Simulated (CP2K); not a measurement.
**B3LYP/6-31G(d) (spherical functions) run of C2H6S (dimethyl sulfide)**

What is the vertical ionisation energy of C2H6S (dimethyl sulfide) at B3LYP/6-31G* (spherical functions)? 

Program for the calculation: CP2K 2026.2.

1 further run of the same task is left out (set aside as unsound or not needed).

**What was measured.**

NIST CCCBDB quotes, for the gas: dipole moment 1.5 D.

The runs below are set against these values where they give the same quantity.

### Step 1. The structure to begin with

C2H6S: 9 atoms, total charge 0, spin state singlet. SMILES: `CSC`. The shape is that of a PBE0-D4/def2-TZVP optimisation.

Bond lengths: C1–S2 1.795 Å, S2–C3 1.795 Å, C1–H4 1.092 Å, C1–H5 1.090 Å, C1–H6 1.092 Å, C3–H7 1.092 Å, C3–H8 1.090 Å, C3–H9 1.092 Å. Some angles: C1–S2–C3 99.4°, S2–C1–H4 111.2°, S2–C1–H5 107.2°, S2–C1–H6 111.2°, S2–C3–H7 111.2°, S2–C3–H8 107.2°, S2–C3–H9 111.2°, H4–C1–H5 108.7°, H4–C1–H6 109.7°, H5–C1–H6 108.7°.

### Step 2. The energy at B3LYP/6-31G(d) (spherical functions)

job.inp

```
&GLOBAL
  PROJECT job
  RUN_TYPE ENERGY
  PRINT_LEVEL MEDIUM
&END GLOBAL

&FORCE_EVAL
  METHOD QUICKSTEP
  &DFT
    BASIS_SET_FILE_NAME ./6_31gs.basis
    POTENTIAL_FILE_NAME POTENTIAL
    &QS
      METHOD GAPW
      EPS_DEFAULT 1.0E-10
    &END QS
    &MGRID
      CUTOFF 280
      REL_CUTOFF 50
      NGRIDS 4
    &END MGRID
    &POISSON
      PERIODIC NONE
      POISSON_SOLVER MULTIPOLE
    &END POISSON
    &SCF
      SCF_GUESS ATOMIC
      EPS_SCF 1.0E-07
      MAX_SCF 100
      ADDED_MOS 3
      &DIAGONALIZATION
        ALGORITHM STANDARD
      &END DIAGONALIZATION
      &MIXING
        METHOD DIRECT_P_MIXING
        ALPHA 0.4
      &END MIXING
    &END SCF
    &XC
      &XC_FUNCTIONAL
        &HYB_GGA_XC_B3LYP
        &END HYB_GGA_XC_B3LYP
      &END XC_FUNCTIONAL
      &HF
        FRACTION 0.2
        &SCREENING
          EPS_SCHWARZ 1.0E-10
        &END SCREENING
        &MEMORY
          MAX_MEMORY 1050
        &END MEMORY
      &END HF
    &END XC
    &PRINT
      &MOMENTS
        PERIODIC F
        REFERENCE COM
        MAX_MOMENT 1
      &END MOMENTS
      &MO ON
        ENERGIES T
        OCCUPATION_NUMBERS T
        NDIGITS 6
        &EACH
          QS_SCF 0
        &END EACH
        ADD_LAST NUMERIC
      &END MO
      &LOWDIN ON
      &END LOWDIN
      &HIRSHFELD OFF
      &END HIRSHFELD
      &MO_MOLDEN ON
        NDIGITS 8
      &END MO_MOLDEN
    &END PRINT
  &END DFT
  &SUBSYS
    &CELL
      ABC 9.7 10.5 10.2
      PERIODIC NONE
    &END CELL
    &COORD
      UNIT bohr
      C     -0.8974309     1.9783543    -1.3842244
      S      1.5618586    -0.3503552    -1.5798110
      C      0.9875709    -2.0095348     1.3229973
      H     -2.7614568     1.0945294    -1.3354695
      H     -0.7647722     3.1482837    -3.0753403
      H     -0.6564909     3.1824878     0.2741993
      H     -0.8962971    -2.8512188     1.3426504
      H      2.3863462    -3.5173472     1.4501758
      H      1.2081019    -0.7630714     2.9526971
    &END COORD
    &TOPOLOGY
      &CENTER_COORDINATES
      &END CENTER_COORDINATES
    &END TOPOLOGY
    &KIND C
      BASIS_SET 6-31Gs
      POTENTIAL ALL
      LEBEDEV_GRID 194
      RADIAL_GRID 100
    &END KIND
    &KIND S
      BASIS_SET 6-31Gs
      POTENTIAL ALL
      LEBEDEV_GRID 194
      RADIAL_GRID 100
    &END KIND
    &KIND H
      BASIS_SET 6-31Gs
      POTENTIAL ALL
      LEBEDEV_GRID 194
      RADIAL_GRID 100
    &END KIND
  &END SUBSYS
&END FORCE_EVAL
```

Launch:

```console
$ OMP_NUM_THREADS=1 cp2k.psmp -i job.inp -o job.out
```

Output:

```text
CP2K| version string:                                       CP2K version 2026.2
[...]
 GLOBAL| Method name                                                        CP2K
[...]
 GLOBAL| Run type                                                         ENERGY
[...]
 DFT| Spin restricted Kohn-Sham (RKS) calculation                            RKS
 DFT| Multiplicity                                                             1
[...]
 DFT| Charge                                                                   0
[...]
 FUNCTIONAL| HYB_GGA_XC_B3LYP:
[...]
 QS| Method:                                                                GAPW
[...]
 QS| Density cutoff [a.u.]:                                                140.0
[...]
 QS| Relative density cutoff [a.u.]:                                        25.0
[...]
                             - Atoms:                                          9
[...]
                             - Spherical basis functions:                     58
[...]
 Number of electrons:                                                         34
[...]
     1 P_Mix/Diag. 0.40E+00    2.9     0.45016671      -478.3699941331 -4.78E+02
[...]
    14 DIIS/Diag.  0.15E-07    1.4     0.00000009      -478.0084325354  5.68E-14
  *** SCF run converged in    14 steps ***
[...]
  Overlap energy of the core charge distribution:               0.00000510083522
  Self energy of the core charge distribution:               -238.63182912015878
  Core Hamiltonian energy:                                   -239.77977642093012
  Hartree energy:                                              63.37109163995324
  Exchange-correlation energy:                                 -7.17409945903772
  Hartree-Fock Exchange energy:                                -7.50994797705269
[...]
                     Mulliken Population Analysis
 #  Atom  Element  Kind  Atomic population                           Net charge
       1     C        1          6.580158                             -0.580158
       2     S        2         15.905314                              0.094686
       3     C        1          6.580044                             -0.580044
       4     H        3          0.824337                              0.175663
       5     H        3          0.816842                              0.183158
       6     H        3          0.825815                              0.174185
       7     H        3          0.825314                              0.174686
       8     H        3          0.817023                              0.182977
       9     H        3          0.825154                              0.174846
 # Total charge                             34.000000                  0.000000
[...]
  Dipole moment [Debye]
    X= -0.1200708E+01 Y=  0.2635090E+00 Z=  0.1218162E+01  Total=      1.7306229
 ENERGY| Total FORCE_EVAL ( QS ) energy [hartree]           -478.008432535419729
[...]
```

Wall time 23 s (1 thread of Intel Xeon 6975P-C (Granite Rapids), shared host); peak memory 0.63 GiB.

### Step 3. The doublet cation

gas.inp

```
&GLOBAL
   PROJECT_NAME gas
   RUN_TYPE ENERGY
   PRINT_LEVEL MEDIUM
&END

&FORCE_EVAL
   METHOD QUICKSTEP
   &DFT
      BASIS_SET_FILE_NAME ./6_31gs.basis
      POTENTIAL_FILE_NAME POTENTIAL
      CHARGE 1
      MULTIPLICITY 2
      LSD T
      # Quickstep
      &QS
         METHOD GAPW
         EPS_DEFAULT 1.0E-10
      &END
      # real-space grids
      &MGRID
         CUTOFF 280
         REL_CUTOFF 50
         NGRIDS 4
      &END
      # no periodic images
      &POISSON
         PERIODIC NONE
         POISSON_SOLVER MULTIPOLE
      &END
      &SCF
         SCF_GUESS ATOMIC
         EPS_SCF 1.0E-06
         MAX_SCF 50
         &OT
            MINIMIZER DIIS
            PRECONDITIONER FULL_ALL
         &END
         &OUTER_SCF
            EPS_SCF 1.0E-06
            MAX_SCF 5
         &END
      &END
      &XC
         &XC_FUNCTIONAL
            &HYB_GGA_XC_B3LYP
            &END
         &END
         &HF
            FRACTION 0.2
            &SCREENING
               EPS_SCHWARZ 1.0E-10
            &END
            &MEMORY
               MAX_MEMORY 1050
            &END
         &END
      &END
      &PRINT
         &MOMENTS
            PERIODIC F
            REFERENCE COM
            MAX_MOMENT 1
         &END
         &MO_CUBES
            NLUMO 3
            NHOMO -1
            WRITE_CUBE F
         &END
         &LOWDIN ON
         &END
         &HIRSHFELD OFF
         &END
      &END
   &END
   &SUBSYS
      # box in angstrom
      &CELL
         ABC 9.7 10.5 10.2
         PERIODIC NONE
      &END
      &COORD
         UNIT bohr
         C     -0.8974309     1.9783543    -1.3842244
         S      1.5618586    -0.3503552    -1.5798110
         C      0.9875709    -2.0095348     1.3229973
         H     -2.7614568     1.0945294    -1.3354695
         H     -0.7647722     3.1482837    -3.0753403
         H     -0.6564909     3.1824878     0.2741993
         H     -0.8962971    -2.8512188     1.3426504
         H      2.3863462    -3.5173472     1.4501758
         H      1.2081019    -0.7630714     2.9526971
      &END
      &TOPOLOGY
         &CENTER_COORDINATES
         &END
      &END
      &KIND C
         BASIS_SET 6-31Gs
         POTENTIAL ALL
         LEBEDEV_GRID 194
         RADIAL_GRID 100
      &END
      &KIND S
         BASIS_SET 6-31Gs
         POTENTIAL ALL
         LEBEDEV_GRID 194
         RADIAL_GRID 100
      &END
      &KIND H
         BASIS_SET 6-31Gs
         POTENTIAL ALL
         LEBEDEV_GRID 194
         RADIAL_GRID 100
      &END
   &END
&END
```

Launch:

```console
$ OMP_NUM_THREADS=1 cp2k.psmp gas.inp > gas.out
```

Output (excerpt; [...] marks lines left out):

```text
CP2K| version string:                                       CP2K version 2026.2
[...]
 GLOBAL| Method name                                                        CP2K
[...]
 GLOBAL| Run type                                                         ENERGY
[...]
 DFT| Spin unrestricted (spin-polarized) Kohn-Sham calculation               UKS
 DFT| Multiplicity                                                             2
[...]
 DFT| Charge                                                                   1
[...]
 FUNCTIONAL| HYB_GGA_XC_B3LYP:
[...]
 QS| Method:                                                                GAPW
[...]
 QS| Density cutoff [a.u.]:                                                140.0
[...]
 QS| Relative density cutoff [a.u.]:                                        25.0
[...]
                             - Atoms:                                          9
[...]
                             - Spherical basis functions:                     58
[...]
 Number of electrons:                                                         17
[...]
     1 OT DIIS     0.15E+00    3.9     0.25291845      -446.5436713182 -4.47E+02
[...]
    19 OT DIIS     0.15E+00    2.5     0.00000077      -477.6928252064 -6.46E-10
  *** SCF run converged in    19 steps ***
[...]
  Overlap energy of the core charge distribution:               0.00000510083522
  Self energy of the core charge distribution:               -238.63182912015878
  Core Hamiltonian energy:                                   -240.09038906481581
  Hartree energy:                                              63.66649168819292
  Exchange-correlation energy:                                 -6.91229241083026
  Hartree-Fock Exchange energy:                                -7.45077863261054
[...]
                     Mulliken Population Analysis
 #  Atom  Element  Kind  Atomic population (alpha,beta) Net charge  Spin moment
       1     C        1         3.322009     3.352689    -0.674698    -0.030680
       2     S        2         8.122286     7.204761     0.672953     0.917525
       3     C        1         3.322088     3.352802    -0.674889    -0.030714
       4     H        3         0.377779     0.341677     0.280544     0.036102
[...]
  Dipole moment [Debye]
    X= -0.9981255E+00 Y=  0.2167299E+00 Z=  0.1011522E+01  Total=      1.4374988
[...]
 HOMO - LUMO gap [eV] :    4.389214
 ENERGY| Total FORCE_EVAL ( QS ) energy [hartree]           -477.692825206437874
[...]
```

It took 3.1 min on 1 thread of Intel Xeon 6975P-C (Granite Rapids), shared host; peak memory 0.77 GiB.

### Step 4. Outcome

At B3LYP/6-31G* (spherical functions):

```
                                          quantity          value
                       singlet C2H6S: total energy  -478.00843 Eh
                      singlet C2H6S: dipole moment         1.73 D
                        singlet C2H6S: HOMO energy       -5.87 eV
                        singlet C2H6S: LUMO energy        1.36 eV
                      singlet C2H6S: HOMO–LUMO gap        7.23 eV
                      doublet cation: total energy  -477.69283 Eh
doublet cation: HOMO energy (highest over α and β)      -14.64 eV
 doublet cation: LUMO energy (lowest over α and β)      -11.26 eV
                              doublet cation: ⟨S²⟩          0.753
vertical ionisation energy (to the doublet cation)       8.588 eV
```

**Reading.** Removing an electron at fixed nuclei costs 8.59 eV (829 kJ/mol). The negative HOMO energy of the first species, 5.87 eV, lies 2.72 eV below that difference. At B3LYP/6-31G*: Experiment gives 1.50 D for the dipole moment (NIST CCCBDB), so the computed value is 0.23 D (15 %) too high.
